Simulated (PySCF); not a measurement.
PySCF input (M06-2X/def2-TZVPD):

```python
from pyscf import gto, scf, dft

mol = gto.M(
    atom='''
    C     1.37760322    0.01843291    0.01132496
    C     0.10270912    0.44661529   -0.00225393
    H     2.05690146    0.90275969    0.01081884
    H    -0.21628020    1.51104003   -0.01231293
    C    -1.08779556   -0.49380738   -0.00560757
    H    -0.72120087   -1.52504187    0.00461626
    H    -1.74458285   -0.35197269    0.86878207
    H    -1.72993823   -0.36423013   -0.89268502
    ''',
    basis='def2-tzvpd',
    charge=-1,
    spin=0,
    verbose=4,
)

mf = dft.RKS(mol, xc='m062x').density_fit(auxbasis='def2-universal-jkfit')
mf.grids.level = 4
mf.conv_tol = 1e-9
mf.max_cycle = 100
mf.max_memory = 1500
mf.kernel()
if not mf.converged:
    mf = mf.newton()
    mf.kernel(mf.make_rdm1())
mf.analyze()
```

Output:

```
PySCF version 2.14.0

[INPUT] verbose = 4
[INPUT] num. atoms = 8
[INPUT] num. electrons = 24
[INPUT] charge = -1
[INPUT] spin (= nelec alpha-beta = 2S) = 0
[INPUT] symmetry False subgroup None
[INPUT] Mole.unit = angstrom
[INPUT] Symbol           X                Y                Z      unit          X                Y                Z       unit  Magmom
[INPUT]  1 C      1.377603220000   0.018432910000   0.011324960000 AA    2.603292794119   0.034833151579   0.021401072772 Bohr   0.0
[INPUT]  2 C      0.102709120000   0.446615290000  -0.002253930000 AA    0.194092107295   0.843980581143  -0.004259310404 Bohr   0.0
[INPUT]  3 H      2.056901460000   0.902759690000   0.010818840000 AA    3.886980424618   1.705968570397   0.020444644585 Bohr   0.0
[INPUT]  4 H     -0.216280200000   1.511040030000  -0.012312930000 AA   -0.408710344166   2.855451819955  -0.023268065491 Bohr   0.0
[INPUT]  5 C     -1.087795560000  -0.493807380000  -0.005607570000 AA   -2.055635687918  -0.933160706489  -0.010596771524 Bohr   0.0
[INPUT]  6 H     -0.721200870000  -1.525041870000   0.004616260000 AA   -1.362872125098  -2.881911462795   0.008723467120 Bohr   0.0
[INPUT]  7 H     -1.744582850000  -0.351972690000   0.868782070000 AA   -3.296783788113  -0.665131987426   1.641760174233 Bohr   0.0
[INPUT]  8 H     -1.729938230000  -0.364230130000  -0.892685020000 AA   -3.269109467115  -0.688295192015  -1.686930203302 Bohr   0.0

nuclear repulsion = 63.7165953223953
number of shells = 64
number of NR pGTOs = 211
number of NR cGTOs = 156
basis = def2-tzvpd
ecp = {}

******** <class 'pyscf.df.df_jk.DFRKS'> ********
method = DFRKS
initial guess = minao
damping factor = 0
level_shift factor = 0
DIIS = <class 'pyscf.scf.diis.CDIIS'>
diis_start_cycle = 1
diis_space = 8
diis_damp = 0
SCF conv_tol = 1e-09
SCF conv_tol_grad = None
SCF max_cycles = 100
direct_scf = False
XC library pyscf.dft.libxc version 7.1.2
    S. Lehtola, C. Steigemann, M. J. T. Oliveira, and M. A. L. Marques,  SoftwareX 7, 1–5 (2018)
XC functionals = m062x
    Y. Zhao and D. G. Truhlar,  Theor. Chem. Acc. 120, 215 (2008)
    Y. Zhao and D. G. Truhlar,  Theor. Chem. Acc. 120, 215 (2008)
radial grids:
    Treutler-Ahlrichs [JCP 102, 346 (1995); DOI:10.1063/1.469408] (M4) radial grids

becke partition: Becke, JCP 88, 2547 (1988); DOI:10.1063/1.454033
pruning grids: <function nwchem_prune>
grids dens level: 4
symmetrized grids: False
atomic radii adjust function: <function treutler_atomic_radii_adjust>
small_rho_cutoff = 0
Set gradient conv threshold to 3.16228e-05
Initial guess from minao.
tot grids = 164368
******** <class 'pyscf.df.df.DF'> ********
auxbasis = def2-universal-jkfit
init E= -117.333698939069
  HOMO = -0.227677570716985  LUMO = -0.0233321589341635  gap/eV = 5.56052
[...]
cycle= 11 E= -117.222375187472  delta_E= -8.05e-11  |g|= 1.49e-06  |ddm|= 0.000657
  HOMO = -0.0110935314881573  LUMO = 0.168925097007771  gap/eV = 4.89856
Extra cycle  E= -117.222375187475  delta_E= -2.73e-12  |g|= 5.79e-07  |ddm|= 0.000107
converged SCF energy = -117.222375187475
**** SCF Summaries ****
Total Energy =                        -117.222375187474967
Nuclear Repulsion Energy =              63.716595322395300
One-electron Energy =                 -287.528733435570530
Two-electron Energy =                  106.589762925700242
Two-electron Coulomb Energy =          124.785630233620310
DFT Exchange-Correlation Energy =      -18.195867307920068
HOMO-LUMO gap [eV] =                     4.898556390793679
**** MO energy ****
MO #1   energy= -10.338432520565   occ= 2
MO #2   energy= -10.3058229716517  occ= 2
MO #3   energy= -10.2663164895443  occ= 2
MO #4   energy= -0.652885090398573 occ= 2
MO #5   energy= -0.540535827586229 occ= 2
MO #6   energy= -0.372699112060051 occ= 2
MO #7   energy= -0.306632643964467 occ= 2
MO #8   energy= -0.284740698467869 occ= 2
MO #9   energy= -0.224902544393565 occ= 2
MO #10  energy= -0.185801130887111 occ= 2
MO #11  energy= -0.0730679656770334 occ= 2
MO #12  energy= -0.0110935314881573 occ= 2
MO #13  energy= 0.168925097007771  occ= 0
MO #14  energy= 0.185959565391968  occ= 0
MO #15  energy= 0.211177935524802  occ= 0
MO #16  energy= 0.237064951592949  occ= 0
MO #17  energy= 0.261891859759187  occ= 0
MO #18  energy= 0.267235557858576  occ= 0
MO #19  energy= 0.269179028287641  occ= 0
MO #20  energy= 0.289965531744281  occ= 0
MO #21  energy= 0.312847202793336  occ= 0
MO #22  energy= 0.317508554717112  occ= 0
MO #23  energy= 0.3357713510418    occ= 0
MO #24  energy= 0.338896398833407  occ= 0
MO #25  energy= 0.34689161739069   occ= 0
MO #26  energy= 0.381644542661187  occ= 0
MO #27  energy= 0.386770682252339  occ= 0
MO #28  energy= 0.396590876884337  occ= 0
MO #29  energy= 0.4200251942535    occ= 0
MO #30  energy= 0.426032093154484  occ= 0
MO #31  energy= 0.42951502429921   occ= 0
MO #32  energy= 0.437058788200948  occ= 0
MO #33  energy= 0.442880497687578  occ= 0
MO #34  energy= 0.453586100012972  occ= 0
MO #35  energy= 0.468861194200122  occ= 0
MO #36  energy= 0.473627289502011  occ= 0
MO #37  energy= 0.473766641760578  occ= 0
MO #38  energy= 0.484552132021049  occ= 0
MO #39  energy= 0.493237393479599  occ= 0
MO #40  energy= 0.502376711581934  occ= 0
MO #41  energy= 0.515870476118666  occ= 0
MO #42  energy= 0.54125411802659   occ= 0
MO #43  energy= 0.567338939504149  occ= 0
MO #44  energy= 0.571802039920855  occ= 0
MO #45  energy= 0.572432495586911  occ= 0
MO #46  energy= 0.589667742329469  occ= 0
MO #47  energy= 0.597685570249338  occ= 0
MO #48  energy= 0.601834122556643  occ= 0
MO #49  energy= 0.614017093911896  occ= 0
MO #50  energy= 0.617849933104344  occ= 0
MO #51  energy= 0.645655586735741  occ= 0
MO #52  energy= 0.652038904845771  occ= 0
MO #53  energy= 0.695648159099277  occ= 0
MO #54  energy= 0.702450589719316  occ= 0
MO #55  energy= 0.742912841483234  occ= 0
MO #56  energy= 0.759642096239786  occ= 0
MO #57  energy= 0.792880650188374  occ= 0
MO #58  energy= 0.794046058568326  occ= 0
MO #59  energy= 0.815805890397254  occ= 0
MO #60  energy= 0.815920824670547  occ= 0
MO #61  energy= 0.83629315247067   occ= 0
MO #62  energy= 0.863693728477353  occ= 0
MO #63  energy= 0.880999839454402  occ= 0
MO #64  energy= 0.892223318818133  occ= 0
MO #65  energy= 0.9011943456681    occ= 0
MO #66  energy= 0.917796019692697  occ= 0
MO #67  energy= 0.948753762280769  occ= 0
MO #68  energy= 0.967012056439922  occ= 0
MO #69  energy= 0.995181498831535  occ= 0
MO #70  energy= 1.02179738728655   occ= 0
MO #71  energy= 1.07822915390567   occ= 0
MO #72  energy= 1.10113536308369   occ= 0
MO #73  energy= 1.17474391051173   occ= 0
MO #74  energy= 1.22616543864607   occ= 0
MO #75  energy= 1.31017444986981   occ= 0
MO #76  energy= 1.31881912709178   occ= 0
MO #77  energy= 1.32353629645798   occ= 0
MO #78  energy= 1.37457200881537   occ= 0
MO #79  energy= 1.38039858721162   occ= 0
MO #80  energy= 1.43715123858079   occ= 0
MO #81  energy= 1.47678656623075   occ= 0
MO #82  energy= 1.51471746282262   occ= 0
MO #83  energy= 1.57339741530408   occ= 0
MO #84  energy= 1.67034586869496   occ= 0
MO #85  energy= 1.67869760861305   occ= 0
MO #86  energy= 1.84188780752253   occ= 0
MO #87  energy= 1.86187023035261   occ= 0
MO #88  energy= 1.93899691061536   occ= 0
MO #89  energy= 1.9848509717739    occ= 0
MO #90  energy= 2.00404706494772   occ= 0
MO #91  energy= 2.00888944879401   occ= 0
MO #92  energy= 2.04432461965147   occ= 0
MO #93  energy= 2.05082593982393   occ= 0
MO #94  energy= 2.07751846403647   occ= 0
MO #95  energy= 2.12072451113832   occ= 0
MO #96  energy= 2.15261180949375   occ= 0
MO #97  energy= 2.18644702330148   occ= 0
MO #98  energy= 2.22300604636947   occ= 0
MO #99  energy= 2.26194796954217   occ= 0
MO #100 energy= 2.28790644557404   occ= 0
MO #101 energy= 2.313392559738     occ= 0
MO #102 energy= 2.36505155304397   occ= 0
MO #103 energy= 2.48758242318563   occ= 0
MO #104 energy= 2.53128263296255   occ= 0
MO #105 energy= 2.57810226108784   occ= 0
MO #106 energy= 2.60107568038189   occ= 0
MO #107 energy= 2.66482511264028   occ= 0
[...]
```

It need not be the lowest isomer of its formula. Whether it binds its extra electron was not tested at this geometry.
